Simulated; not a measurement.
**LaSe, first-principles data**

LaSe:
```
CELL_PARAMETERS angstrom
      0.00000     3.05318     3.05318
      3.05318     0.00000     3.05318
      3.05318     3.05318     0.00000
ATOMIC_POSITIONS crystal
  La 0.00000 0.00000 0.00000
  Se 0.50000 0.50000 0.50000
```

Space group Fm-3m (No. 225), rock salt; conventional cell a = b = c = 6.1064 Å, α = β = γ = 90.00°.

Method: DFT-r²SCAN with PAW potentials. Structure relaxed to zero pressure with the same functional. Other levels are named where they apply.

Cell and energy:

Volume per atom: 28.46 Å³
Density: 6.36 g/cm³
Formation energy from the elements (no fitted shifts): -2257 meV/atom

Electronic structure:

- Electronic character = metallic (no gap)
- Density of states at the Fermi level = 0.68 states/eV per atom (mean over ±0.08 eV)

Measured values beside these (the calculation is for a static lattice, so differences also hold thermal and zero-point effects unless the basis says static lattice):

```tsv
quantity	measured	r²SCAN	basis and source
ΔH_f (eV/atom)	-2.10	-2.26	room temperature; 298 K; as given in Amanda Wang, Ryan Kingsbury, Matthew McDermott et al., Scientific Reports (2021), doi:10.1038/s41598-021-94550-5
```

The first step of the workflow began from a Materials Project structure, measured or hypothetical; the Crystallography Open Database files this formula in space group No. 225, but the cells were not matched. Its standing as an ambient phase is unchecked. The r²SCAN relaxation kept the symmetry of its start; whether a distortion lowers the energy is not shown. With an odd number of electrons in the cell and no spin polarisation, the count alone makes it a metal. The references are the lowest solids computed at this level, not always the standard phases. Spin–orbit coupling is left out wherever it is not named.

Potentials: the later of the program's two PAW sets.
